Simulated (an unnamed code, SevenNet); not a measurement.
## 2H WS₂: properties by level of theory

Reference values: lattice constant a 3.153 Å (measured, 300 K, no zero-point or thermal correction; as tabulated in arXiv:1605.07067); lattice parameter c 12.323 Å (measured, 300 K, not corrected to a static lattice; as tabulated in arXiv:1605.07067).

```tsv
level (code)	equilibrium lattice constant a (Å)	lattice parameter c (Å)
SevenNet-l3i5	3.191	14.472
PBEsol+SOC (unnamed code)	3.145	12.689
rVV10 (unnamed code)	3.214	12.480
```

Differences from the reference values (errors of the level alone only where the reference is corrected to a static lattice):

| level | lattice constant a (%) | lattice parameter c (%) |
|---|---|---|
| SevenNet-l3i5 | +1.21 | +17.4 |
| PBEsol+SOC | -0.25 | +2.97 |
| rVV10 | +1.93 | +1.27 |

Nearest: lattice constant a, not ranked (reference at room or unstated temperature); lattice parameter c, not ranked (reference at room or unstated temperature).

Machine-learned potentials (SevenNet-l3i5) are trained on DFT data: a solid inside that data is no test of them.

Caveats: the cell comes from a level without a dispersion term, which matters for the spacing of layers, chains or molecules (PBEsol+SOC, and SevenNet-l3i5, which is trained on PBE and PBE+U data without dispersion). The unnamed code's density-functional and Hartree–Fock values are scalar-relativistic unless marked +SOC, with PAW data made under PBE.

Differences are worked out from the printed values.

Static lattice: no zero-point or thermal effects.

The unnamed code is a program for electronic structure.
